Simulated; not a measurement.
In plane-wave PAW PBEsol, Sr₃BiN in the anti-perovskite structure (Pm-3m) relaxes to a = 5.171 Å. Bi has 12 nearest neighbours from 3.66 Å (cuboctahedral); N has 6 nearest neighbours from 2.59 Å (octahedral). Its formation energy from the elements is -0.95 eV/atom, with no fitted shifts.

The Kohn–Sham gap is 0.20 eV (direct). The valence maximum lies at Γ and the conduction minimum at Γ. The screened hybrid HSE06 puts the gap at 0.91 eV. Gap from PBEsol with spin–orbit coupling: none (metallic).

An equation-of-state fit gives a bulk modulus of 47.7 GPa. The relaxed-ion elastic constants in GPa are C11 = 104, C12 = 19.8, C44 = 38.6. The elastic constants imply a Debye temperature near 283 K.

Measured, for comparison: gap (eV) 0.89 [optical gap; temperature not stated; phase assumed; as given in Frank Gäbler, Martin Kirchner, Walter Schnelle et al., Zeitschrift für anorganische und allgemeine Chemie (2004), doi:10.1002/zaac.200400256] against 0.20 (0.00 with spin–orbit coupling); HSE06 0.91. The calculation is for a static lattice.

The workflow started from a Materials Project entry (that database holds measured and hypothetical structures alike); the Crystallography Open Database copy checked does not list it. Whether it is the stable phase at ambient conditions was not checked. The cell was relaxed with PBEsol under the symmetry of its start; its stability against distortions is not shown here. The references are the lowest solids computed at this level, not always the standard phases (solids in place of the gases). Spin–orbit coupling is left out wherever it is not named.

Potentials: the later of the program's two PAW sets.
